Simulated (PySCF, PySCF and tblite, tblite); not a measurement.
# C₅H₆: conformers and averaged spectra, part 2 of 3

PySCF and tblite. Atoms count from 0.

### 9 Couplings, conformer 1: B3LYP/pcJ-1

Job settings and geometry (Å):

```
{"job": {"xc": "B3LYP", "basis": "pcJ-1", "kind": "j"}, "charge": 0, "multiplicity": 1}
C      2.544332    -0.377756    -0.618762
C      1.306692    -0.343495    -0.203507
C      0.057470    -0.305770     0.214840
C     -0.951679     0.619594    -0.286214
C     -2.219285     0.649918     0.145975
H      3.322972     0.225649    -0.138607
H      2.846465    -1.011719    -1.460236
H     -0.250969    -1.016827     0.992529
H     -0.624185     1.320036    -1.061827
H     -2.574509    -0.038606     0.919142
H     -2.941500     1.361737    -0.259468
```

What it wrote:

```text
coarse grid: 9152 points
cycle   1  E = -193.9968854256  dE =  4.588e-01  |g| = 3.661e-01  |ddm| = 2.903e+00
cycle   2  E = -193.9959082676  dE =  9.772e-04  |g| = 3.745e-01  |ddm| = 6.099e-01
cycle   3  E = -194.0324926846  dE = -3.658e-02  |g| = 6.453e-02  |ddm| = 3.215e-01
cycle   4  E = -194.0329557138  dE = -4.630e-04  |g| = 5.041e-02  |ddm| = 9.800e-02
cycle   5  E = -194.0336462058  dE = -6.905e-04  |g| = 6.206e-03  |ddm| = 4.259e-02
cycle   6  E = -194.0336543656  dE = -8.160e-06  |g| = 2.333e-03  |ddm| = 6.062e-03
final grid: 88272 points
cycle   7  E = -194.0764075976  dE = -7.873e-05  |g| = 6.616e-03  |ddm| = 1.838e-02
cycle   8  E = -194.0763873820  dE =  2.022e-05  |g| = 1.076e-02  |ddm| = 1.408e-02
cycle   9  E = -194.0764188466  dE = -3.146e-05  |g| = 1.786e-03  |ddm| = 9.197e-03
cycle  10  E = -194.0764196119  dE = -7.654e-07  |g| = 4.089e-04  |ddm| = 1.438e-03
cycle  11  E = -194.0764196360  dE = -2.408e-08  |g| = 2.555e-04  |ddm| = 4.738e-04
cycle  12  E = -194.0764196545  dE = -1.845e-08  |g| = 2.281e-05  |ddm| = 2.275e-04
cycle  13  E = -194.0764196546  dE = -1.045e-10  |g| = 9.098e-06  |ddm| = 2.140e-05
converged SCF energy = -194.0764196546

Indirect spin-spin couplings (Hz)
  i      j    bonds     total        FC       PSO       DSO        SD
  0 C    1 C    1    111.758   119.522    -7.889     0.125         -
  0 C    2 C    2      7.891     8.532    -0.495    -0.147         -
  0 C    3 C    3      5.215     5.202     0.073    -0.060         -
  0 C    4 C    4     -1.015    -1.084     0.136    -0.068         -
  0 C    5 H    1    180.565   179.284     0.763     0.518         -
  0 C    6 H    1    180.655   179.375     0.762     0.518         -
  0 C    7 H    3      7.840     7.823     0.460    -0.442         -
  0 C    8 H    4     -0.767    -0.757     0.087    -0.097         -
  0 C    9 H    5      1.050     1.063     0.214    -0.228         -
  0 C   10 H    5      1.407     1.403     0.233    -0.229         -
  1 C    2 C    1    110.532   118.203    -7.847     0.176         -
  1 C    3 C    2     -0.730    -1.046     0.343    -0.027         -
  1 C    4 C    3      8.696     8.102     0.680    -0.086         -
  1 C    5 H    2     -5.061    -3.426    -1.106    -0.530         -
  1 C    6 H    2     -5.022    -3.388    -1.103    -0.530         -
  1 C    7 H    2     -3.440    -1.909    -1.124    -0.407         -
  1 C    8 H    3      4.358     4.496    -0.183     0.044         -
  1 C    9 H    4     -1.273    -1.376     0.367    -0.263         -
  1 C   10 H    4      0.256     0.159     0.410    -0.313         -
  2 C    3 C    1     62.527    65.099    -2.779     0.207         -
  2 C    4 C    2      1.087     1.145    -0.012    -0.046         -
  2 C    5 H    3      9.319     9.323     0.410    -0.415         -
  2 C    6 H    3      9.330     9.335     0.410    -0.415         -
  2 C    7 H    1    169.074   167.629     0.617     0.827         -
  2 C    8 H    2      5.079     5.565    -0.207    -0.278         -
  2 C    9 H    3     10.510    10.667    -0.168     0.012         -
  2 C   10 H    3     15.897    15.985     0.389    -0.477         -
  3 C    4 C    1     77.339    86.819    -9.613     0.132         -
  3 C    5 H    4     -7.029    -7.014     0.185    -0.200         -
  3 C    6 H    4     -7.025    -7.009     0.185    -0.201         -
  3 C    7 H    2     -1.851    -1.322    -0.226    -0.303         -
  3 C    8 H    1    164.846   163.848     0.227     0.771         -
  3 C    9 H    2     -2.381    -0.558    -1.308    -0.516         -
  3 C   10 H    2      0.118     1.844    -1.201    -0.524         -
  4 C    5 H    5      3.708     3.728     0.198    -0.218         -
  4 C    6 H    5      3.703     3.723     0.198    -0.218         -
  4 C    7 H    3      5.904     6.243    -0.275    -0.064         -
  4 C    8 H    2      0.636     2.269    -1.089    -0.544         -
  4 C    9 H    1    165.265   164.223     0.515     0.527         -
  4 C   10 H    1    171.561   170.556     0.512     0.493         -
  5 H    6 H    2    -16.013   -16.278     3.858    -3.593         -
  5 H    7 H    4     -8.753    -8.613     1.229    -1.368         -
  5 H    8 H    5      1.409     1.482     0.400    -0.473         -
  5 H    9 H    6     -2.696    -2.605     0.660    -0.751         -
  5 H   10 H    6     -2.936    -2.854     0.672    -0.754         -
  6 H    7 H    4     -8.748    -8.608     1.230    -1.369         -
  6 H    8 H    5      1.408     1.481     0.400    -0.473         -
  6 H    9 H    6     -2.693    -2.602     0.661    -0.752         -
  6 H   10 H    6     -2.934    -2.851     0.672    -0.754         -
  7 H    8 H    3     11.968    12.113     2.823    -2.968         -
  7 H    9 H    4     -0.972    -0.974    -1.196     1.197         -
  7 H   10 H    4     -1.219    -1.046     1.549    -1.723         -
  8 H    9 H    3     18.254    18.763     2.754    -3.264         -
  8 H   10 H    3     11.431    11.852     0.261    -0.682         -
  9 H   10 H    2      1.552     1.317     3.777    -3.543         -
```

Wall time 12 s (1 thread of Arm Neoverse V2, shared host); peak memory 0.9 GiB.

In short: HOMO -6.47 eV, LUMO -0.94 eV; dipole 0.23 D.

### 10 Couplings, conformer 2: B3LYP/pcJ-1

Job settings and geometry (Å):

```
{"job": {"xc": "B3LYP", "basis": "pcJ-1", "kind": "j"}, "charge": 0, "multiplicity": 1}
C     -2.085000     0.679638     0.426846
C     -1.099737    -0.171301     0.323286
C     -0.099026    -1.020759     0.214872
C      1.304809    -0.671752    -0.038116
C      1.802984     0.563759    -0.168437
H     -2.667050     0.987072    -0.449449
H     -2.364977     1.113323     1.393698
H     -0.331125    -2.087172     0.321753
H      1.983917    -1.526747    -0.121062
H      1.163348     1.448552    -0.091024
H      2.866807     0.724552    -0.357170
```

What it wrote:

```text
coarse grid: 9152 points
cycle   1  E = -193.9909750879  dE =  4.561e-01  |g| = 3.724e-01  |ddm| = 2.894e+00
cycle   2  E = -193.9884320358  dE =  2.543e-03  |g| = 3.873e-01  |ddm| = 6.462e-01
cycle   3  E = -194.0280371288  dE = -3.961e-02  |g| = 5.329e-02  |ddm| = 3.410e-01
cycle   4  E = -194.0282229435  dE = -1.858e-04  |g| = 4.673e-02  |ddm| = 8.050e-02
cycle   5  E = -194.0288215660  dE = -5.986e-04  |g| = 6.878e-03  |ddm| = 3.876e-02
cycle   6  E = -194.0288314439  dE = -9.878e-06  |g| = 2.499e-03  |ddm| = 6.277e-03
final grid: 88272 points
cycle   7  E = -194.0719894795  dE = -7.995e-05  |g| = 6.689e-03  |ddm| = 1.822e-02
cycle   8  E = -194.0719707606  dE =  1.872e-05  |g| = 1.047e-02  |ddm| = 1.374e-02
cycle   9  E = -194.0720010576  dE = -3.030e-05  |g| = 1.758e-03  |ddm| = 8.821e-03
cycle  10  E = -194.0720017875  dE = -7.299e-07  |g| = 4.952e-04  |ddm| = 1.540e-03
cycle  11  E = -194.0720018329  dE = -4.540e-08  |g| = 2.570e-04  |ddm| = 5.089e-04
cycle  12  E = -194.0720018507  dE = -1.781e-08  |g| = 2.216e-05  |ddm| = 2.007e-04
cycle  13  E = -194.0720018508  dE = -9.965e-11  |g| = 8.706e-06  |ddm| = 2.253e-05
converged SCF energy = -194.0720018508

Indirect spin-spin couplings (Hz)
  i      j    bonds     total        FC       PSO       DSO        SD
  0 C    1 C    1    111.418   119.140    -7.851     0.129         -
  0 C    2 C    2      7.183     7.812    -0.483    -0.146         -
  0 C    3 C    3      4.924     5.040    -0.049    -0.067         -
  0 C    4 C    4     -1.724    -1.660    -0.034    -0.029         -
  0 C    5 H    1    180.740   179.450     0.763     0.526         -
  0 C    6 H    1    180.795   179.506     0.763     0.526         -
  0 C    7 H    3      8.358     8.329     0.475    -0.446         -
  0 C    8 H    4      0.403     0.391     0.382    -0.370         -
  0 C    9 H    5      1.357     1.360    -0.109     0.106         -
  0 C   10 H    5      1.190     1.222     0.224    -0.256         -
  1 C    2 C    1    110.310   117.998    -7.867     0.179         -
  1 C    3 C    2     -1.389    -1.883     0.526    -0.032         -
  1 C    4 C    3      4.553     4.631    -0.075    -0.002         -
  1 C    5 H    2     -5.500    -3.866    -1.114    -0.520         -
  1 C    6 H    2     -5.450    -3.818    -1.112    -0.520         -
  1 C    7 H    2     -4.673    -3.117    -1.156    -0.400         -
  1 C    8 H    3      9.949     9.862     0.575    -0.488         -
  1 C    9 H    4     -1.551    -1.611    -0.204     0.264         -
  1 C   10 H    4     -1.929    -1.890     0.282    -0.322         -
  2 C    3 C    1     63.875    66.004    -2.336     0.207         -
  2 C    4 C    2     -1.273    -1.297     0.077    -0.053         -
  2 C    5 H    3     10.006    10.006     0.413    -0.414         -
  2 C    6 H    3     10.036    10.037     0.415    -0.415         -
  2 C    7 H    1    170.763   169.217     0.754     0.792         -
  2 C    8 H    2      4.112     4.533    -0.179    -0.242         -
  2 C    9 H    3      9.364     9.541    -0.122    -0.055         -
  2 C   10 H    3     15.288    15.391     0.378    -0.480         -
  3 C    4 C    1     78.629    88.281    -9.788     0.135         -
  3 C    5 H    4     -7.293    -7.229     0.166    -0.229         -
  3 C    6 H    4     -7.298    -7.233     0.165    -0.230         -
  3 C    7 H    2     -3.803    -3.402    -0.121    -0.281         -
  3 C    8 H    1    164.374   163.241     0.392     0.741         -
  3 C    9 H    2     -3.127    -1.289    -1.346    -0.492         -
  3 C   10 H    2      0.015     1.786    -1.252    -0.519         -
  4 C    5 H    5      3.968     4.046     0.056    -0.134         -
  4 C    6 H    5      3.964     4.044     0.051    -0.130         -
  4 C    7 H    3      8.478     8.564     0.453    -0.540         -
  4 C    8 H    2     -0.603     1.089    -1.155    -0.537         -
  4 C    9 H    1    166.543   165.566     0.418     0.559         -
  4 C   10 H    1    172.008   171.022     0.478     0.508         -
  5 H    6 H    2    -17.199   -17.467     3.836    -3.568         -
  5 H    7 H    4     -9.419    -9.276     1.240    -1.383         -
  5 H    8 H    5      1.482     1.586     1.069    -1.174         -
  5 H    9 H    6     -2.844    -2.807    -0.054     0.017         -
  5 H   10 H    6     -3.058    -2.963     0.788    -0.882         -
  6 H    7 H    4     -9.427    -9.284     1.245    -1.388         -
  6 H    8 H    5      1.443     1.549     1.083    -1.188         -
  6 H    9 H    6     -2.848    -2.815    -0.103     0.070         -
  6 H   10 H    6     -3.064    -2.969     0.787    -0.881         -
  7 H    8 H    3      8.700     8.740     0.093    -0.133         -
  7 H    9 H    4     -1.138    -0.990     1.700    -1.848         -
  7 H   10 H    4      0.162     0.279     1.625    -1.741         -
  8 H    9 H    3     18.895    19.421     2.726    -3.252         -
  8 H   10 H    3     11.999    12.446     0.204    -0.651         -
  9 H   10 H    2      1.551     1.303     3.734    -3.486         -
```

Wall time 13 s (1 thread of Arm Neoverse V2, shared host); peak memory 0.9 GiB.

In short: HOMO -6.41 eV, LUMO -1.14 eV; dipole 0.15 D.

### 11 Averages: properties at PBE0/pcSseg-1 in chloroform

Job settings and geometry (Å):

```
{"job": {"study": "conf", "smiles": "C=C=CC=C", "search": {"seed": 5042, "n_embed": 90, "ff_keep": 14, "window": 3.0, "nmax": 8, "temps": [150, 200, 250, 298.15, 400], "t_ref": 298.15, "order": 0.0005, "geom": true}, "level": {"nmr": {"xc": "PBE0", "basis": "pcSseg-1", "solvent": "chloroform"}, "sp": {"xc": "B3LYP", "basis": "def2-TZVP", "solvent": "chloroform"}, "j": {"xc": "B3LYP", "basis": "pcJ-1", "top": 4}}, "kind": "conf"}, "charge": 0, "multiplicity": 1}
C      2.544332    -0.377756    -0.618762
C      1.306692    -0.343495    -0.203507
C      0.057470    -0.305770     0.214840
C     -0.951679     0.619594    -0.286214
C     -2.219285     0.649918     0.145975
H      3.322972     0.225649    -0.138607
H      2.846465    -1.011719    -1.460236
H     -0.250969    -1.016827     0.992529
H     -0.624185     1.320036    -1.061827
H     -2.574509    -0.038606     0.919142
H     -2.941500     1.361737    -0.259468
```

What it wrote:

```text
conformer  sym    E(xTB)   E(DFT)   G(298.15 K)  weight  dipole/D
    1     Cs      0.000    0.000    0.000   0.9844    0.294
    2     Cs      1.323    2.659    2.455   0.0156    0.228

mean shielding (ppm) by class
class atoms           150 K      200 K      250 K   298.15 K      400 K
  0 C  0            103.461    103.457    103.443    103.417    103.328
  1 C  1            -43.242    -43.238    -43.226    -43.205     -43.13
  2 C  2             84.952     84.961     84.988     85.037     85.209
  3 C  3              43.24     43.248     43.272     43.315     43.464
  4 C  4             60.762      60.76     60.752     60.739     60.691
  5 H  5,6           25.889     25.889     25.888     25.887     25.882
  6 H  7             25.129      25.13     25.131     25.134     25.144
  7 H  8             24.883     24.884     24.886      24.89     24.903
  8 H  9             25.711     25.711     25.708     25.705     25.692
  9 H  10            25.869     25.868     25.866     25.863      25.85
```

Run time: 49 s. Hardware: 1 thread of Arm Neoverse V2, shared host. This counts the runs that the step sums up.

The search (ETKDG and KDG, MMFF94s, GFN2-xTB) embedded 90 structures, kept 2 distinct ones after the force field and 2 after xTB; 2 were carried on (window 3.0 kcal/mol at the search's own energies). Energies: B3LYP/def2-TZVP in chloroform with D3(BJ).

Conformer by conformer (298 K):

| no. | group | mirror pair | ΔE xTB | ΔE DFT | ΔG | weight (%) | μ (D) | C1–C2–C3–C4 (°) | A, B, C (GHz) |
| --- | --- | --- | --- | --- | --- | --- | --- | --- | --- |
| 1 | Cs | no | 0.00 | 0.00 | 0.00 | 98.4 | 0.29 | -180 | 34.86, 2.30, 2.19 |
| 2 | Cs | no | 1.32 | 2.66 | 2.46 | 1.6 | 0.23 | 2 | 13.19, 3.16, 2.59 |

Energies in kcal/mol. ΔG holds xTB vibrations and rotation, symmetry numbers and mirror pairs.

Weights (%) by temperature:

| no. | 150 K | 200 K | 250 K | 298 K | 400 K |
| --- | --- | --- | --- | --- | --- |
| 1 | 100.0 | 99.8 | 99.3 | 98.4 | 95.3 |
| 2 | 0.0 | 0.2 | 0.7 | 1.6 | 4.7 |

Other ways of weighting, at the same temperature:

| scheme | 1 | 2 | mean μ (D) |
| --- | --- | --- | --- |
| DFT free energy | 98 | 2 | 0.29 |
| DFT energy, symmetry counted | 99 | 1 | 0.29 |
| DFT energy alone | 99 | 1 | 0.29 |
| xTB energy, symmetry counted | 90 | 10 | 0.29 |
| xTB free energy | 87 | 13 | 0.28 |
| lowest conformer only | 100 | 0 | 0.29 |
| equal weights | 50 | 50 | 0.26 |
| conformers found from three starts alone | 100 | 0 | 0.29 |

Shifts against references run at the same level (¹³C TMS 185.2, ¹H TMS 31.25 ppm of shielding), by class of atoms, at 298 K:

| atoms | environment | no. 1 | no. 2 | average | measured |
| --- | --- | --- | --- | --- | --- |
| C1 | central carbon of an allene | 228.4 | 226.0 | 228.4 | – |
| C3 | alkene CH | 141.9 | 137.1 | 141.8 | – |
| C4 | terminal =CH2 carbon | 124.4 | 125.9 | 124.4 | – |
| C2 | terminal carbon of a cumulated C=C=C unit | 100.2 | 94.7 | 100.1 | – |
| C0 | terminal carbon of a cumulated C=C=C unit | 81.7 | 84.6 | 81.7 | – |
| H8 | hydrogen on an alkene CH | 6.36 | 5.93 | 6.36 | 6.31 |
| H7 | hydrogen on a terminal carbon of a cumulated C=C=C unit | 6.12 | 5.81 | 6.11 | – |
| H9 | hydrogen on a terminal =CH2 carbon | 5.54 | 5.96 | 5.54 | 5.19 |
| H10 | hydrogen on a terminal =CH2 carbon | 5.38 | 5.78 | 5.38 | 4.99 |
| H5, H6 | hydrogen on a terminal carbon of a cumulated C=C=C unit | 5.36 | 5.51 | 5.36 | – |

Measured: solution, not stated per compound (mostly CDCl3 or CCl4); Pretsch, Buehlmann, Badertscher, Structure Determination of Organic Compounds, 4th ed. (2009).

Couplings (Hz, B3LYP/pcJ-1; one pair named for each class), from conformers that hold 100 % of the weight:

| pair | bonds | no. 1 | no. 2 | average |
| --- | --- | --- | --- | --- |
| C0–H5 | 1 | 180.6 | 180.8 | 180.6 |
| C4–H10 | 1 | 171.6 | 172.0 | 171.6 |
| C2–H7 | 1 | 169.1 | 170.8 | 169.1 |
| C4–H9 | 1 | 165.3 | 166.5 | 165.3 |
| C3–H8 | 1 | 164.8 | 164.4 | 164.8 |
| C0–C1 | 1 | 111.8 | 111.4 | 111.8 |
| C1–C2 | 1 | 110.5 | 110.3 | 110.5 |
| C3–C4 | 1 | 77.3 | 78.6 | 77.4 |
| H5–H6 | 2 | -16.0 | -17.2 | -16.0 |
| C2–H8 | 2 | 5.1 | 4.1 | 5.1 |
| C1–H5 | 2 | -5.0 | -5.5 | -5.0 |
| C1–H7 | 2 | -3.4 | -4.7 | -3.5 |
| C3–H9 | 2 | -2.4 | -3.1 | -2.4 |
| C3–H7 | 2 | -1.9 | -3.8 | -1.9 |
| H9–H10 | 2 | 1.6 | 1.6 | 1.6 |
| C4–H8 | 2 | 0.6 | -0.6 | 0.6 |
| H8–H9 | 3 | 18.2 | 18.9 | 18.3 |
| C2–H10 | 3 | 15.9 | 15.3 | 15.9 |
| H7–H8 | 3 | 12.0 | 8.7 | 11.9 |
| H8–H10 | 3 | 11.4 | 12.0 | 11.4 |
| C2–H9 | 3 | 10.5 | 9.4 | 10.5 |
| C2–H5 | 3 | 9.3 | 10.0 | 9.3 |
| C0–H7 | 3 | 7.8 | 8.4 | 7.8 |
| C4–H7 | 3 | 5.9 | 8.5 | 5.9 |
| H5–H7 | 4 | -8.8 | -9.4 | -8.8 |
| C3–H5 | 4 | -7.0 | -7.3 | -7.0 |
| C1–H9 | 4 | -1.3 | -1.6 | -1.3 |
| H7–H10 | 4 | -1.2 | 0.2 | -1.2 |
| H7–H9 | 4 | -1.0 | -1.1 | -1.0 |
| C0–H8 | 4 | -0.8 | 0.4 | -0.8 |

Effective distances for nuclear Overhauser effects, ⟨r⁻⁶⟩^(−1/6) over all pairs of two classes (Å): H9···H10 1.87; H8···H10 2.45; H7···H9 2.53; H8···H9 3.09; H7···H8 3.10; H7···H10 3.81; H5···H7 3.95; H5···H9 5.82.

(Part 2 of 3 ends here.)
